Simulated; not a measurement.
# SiN₂H (doublet): trial inputs and their diagnosis

2 inputs are run for SiN₂H (doublet) as typed; the log has to tell whether the result can be used and what must change.

Computed with an electronic-structure code, Gaussian basis. Level: the settings change from run to run.

23 further runs of the same task are left out: 4 for a known fault of the program, 6 that didn't finish, 13 set aside as unsound or not needed. Runs told in other sessions of the task aren't counted.

## (1) The system

The geometry is a PBE0/def2-TZVP stationary point (not a proven minimum).

4 atoms, charge 0, spin multiplicity 2.

Atoms are counted from 1 here; the program's logs count them from 0.

Bond lengths: Si1–N2 1.658 Å, Si1–N3 1.658 Å, Si1–H4 1.472 Å, N2–N3 1.546 Å. Angles: N2–Si1–N3 55.6°, N2–Si1–H4 152.2°, N3–Si1–H4 152.2°, Si1–N2–N3 62.2°, Si1–N3–N2 62.2°.

## (2) Input 1

in.yaml

```yaml
crystal:
  periodic: [false, false, false]
  atoms:
    - {symbol: Si, position_ang: [0.000000, 0.000000, 0.693477]}
    - {symbol: N, position_ang: [0.000000, -0.773207, -0.773173]}
    - {symbol: N, position_ang: [0.000000, 0.773207, -0.773173]}
    - {symbol: H, position_ang: [0.000000, 0.000000, 2.165363]}
basis:
  gaussian: {orbitals: cc-pVDZ}
magnetization: {spin_polarized: false, initial_magnetization: 1}
hamiltonian: {pseudopotentials: {relativity: scalar}}
correlation: {method: afqmc, electrons: outside_noble_gas}
```

Run with:

```bash
dft run in.yaml --threads 1 --pin off --events-out ev --progress --plain --max-ram 2393MiB
```

The program printed:

```text
Error: YAML parse error: error: line 12 column 23: unknown variant `afqmc`, expected one of mp2, rpa, ccsd, ccsd_t, bccd, bccd_t, ccsdt, ccsdt_q, ccsdt_q_b, ccsdtq, fci, sc_nevpt2, fic_nevpt4_sd, fic_mrcisd_q, fic_mrcisd_q_relaxed
  --> <input>:12:23
   |
10 | magnetization: {spin_polarized: false, initial_magnetization: 1}
11 | hamiltonian: {pseudopotentials: {relativity: scalar}}
12 | correlation: {method: afqmc, electrons: outside_noble_gas}
   |                       ^ unknown variant `afqmc`, expected one of mp2, rpa, ccsd, ccsd_t, bccd, bccd_t, ccsdt, ccsdt_q, ccsdt_q_b, ccsdtq, fci, sc_nevpt2, fic_nevpt4_sd, fic_mrcisd_q, fic_mrcisd_q_relaxed
```

Run time: 0.03 s. Hardware: 1 thread of Arm Neoverse V1, shared host.

Diagnosis: The run was refused. The method's name isn't one that the program knows. To mend it, name one from the list in the message.

## (3) Input 2

in.yaml

```yaml
crystal:
  periodic: [false, false, false]
  atoms:
    - {symbol: Si, position_ang: [0.000000, 0.000000, 0.693477]}
    - {symbol: N, position_ang: [0.000000, -0.773207, -0.773173]}
    - {symbol: N, position_ang: [0.000000, 0.773207, -0.773173]}
    - {symbol: H, position_ang: [0.000000, 0.000000, 2.165363]}
basis:
  gaussian: {orbitals: def2-mTZVP}
magnetization: {spin_polarized: true, initial_magnetization: 5}
correlation: {method: ccsd_t, electrons: valence}
scf: {lower_state_search: full}
output: {forces: true}
```

Launched as before.

The program printed, cut to the lines that bear on the results:

```text
Functional definition: HF
  name "HF"
  cite "Fock, Z. Phys. 61, 126 (1930) doi:10.1007/BF01340294"
  parent pbe
[...]
527 factors; integrals over basis functions are off by at most 9.9e-4 eV
[...]
mean field -10830.79580897 eV, -398.0244046026 hartree, gradient 7.8e-6 eV, S^2 8.795335; 37 other end points of the search recorded, 0 dependent functions left out
determinant -10830.79580897 eV, -398.0244046026 hartree, with singles and doubles -10840.49111321 eV, -398.3807004618 hartree
determinant -10830.77736947 eV, -398.0237269634 hartree, with singles and doubles -10840.51193114 eV, -398.3814655064 hartree
determinant -10829.87998050 eV, -397.9907485269 hartree, with singles and doubles -10839.74332743 eV, -398.3532198410 hartree
determinant -10829.65826206 eV, -397.9826005247 hartree, with singles and doubles -10839.66814715 eV, -398.3504570166 hartree
[...]
7 core orbitals not correlated: weight in the atoms' cores, before any rotation towards them, 1.000 or more for the frozen orbitals, at most 0.000 for the correlated occupied ones
reference -10830.77736947 eV, -398.0237269634 hartree; 10, 5 occupied and 46, 51 virtual orbitals, 527 factors
second order -8.86522025 eV of doubles, -0.00000000 eV of singles
cycle   1  -9.73653575 eV  change    1.1e-6 eV  update   2.9e-6
[...]
cycle   3  -9.73652864 eV  change    1.6e-6 eV  update   1.2e-6
perturbative correction -0.42456800 eV, -0.0156025863 hartree
[...]
Total energy: -10840.93846612 eV, -398.3971403778 hartree
Atom 0 at     0.000000     0.000000     0.693477 Å, force    -0.000000     0.000000    13.266270 eV/Å
Atom 1 at     0.000000    -0.773207    -0.773173 Å, force     0.000000    -1.137679    -7.835845 eV/Å
Atom 2 at     0.000000     0.773207    -0.773173 Å, force     0.000000     1.137679    -7.835845 eV/Å
Atom 3 at     0.000000     0.000000     2.165363 Å, force    -0.000000    -0.000000     2.405421 eV/Å
Dipole moment:    -0.000000    -0.000000    -0.333027 e Å
```

Wall time 54 s (1 thread of Arm Neoverse V1, shared host); peak memory 0.28 GiB.

Diagnosis: The run converged, which proves nothing about the input. Far too many unpaired electrons are asked for. Its energy belongs to the state of multiplicity 6, not to the doublet that was meant. Fix: set initial_magnetization to that of the wanted state.

## (4) Summary

| input | level | ended | cause | time |
| --- | --- | --- | --- | --- |
| 1 | 'afqmc'/cc-pVDZ | refused | the method's name isn't one that the program knows | 0.03 s |
| 2 | CCSD(T) on UHF/def2-mTZVP | converged | far too many unpaired electrons are asked for | 54 s |

1 refused, 1 converged. The input that converges on a wrong geometry or spin is the dangerous one: no error points at it, so geometry and ⟨S²⟩ have to be checked.
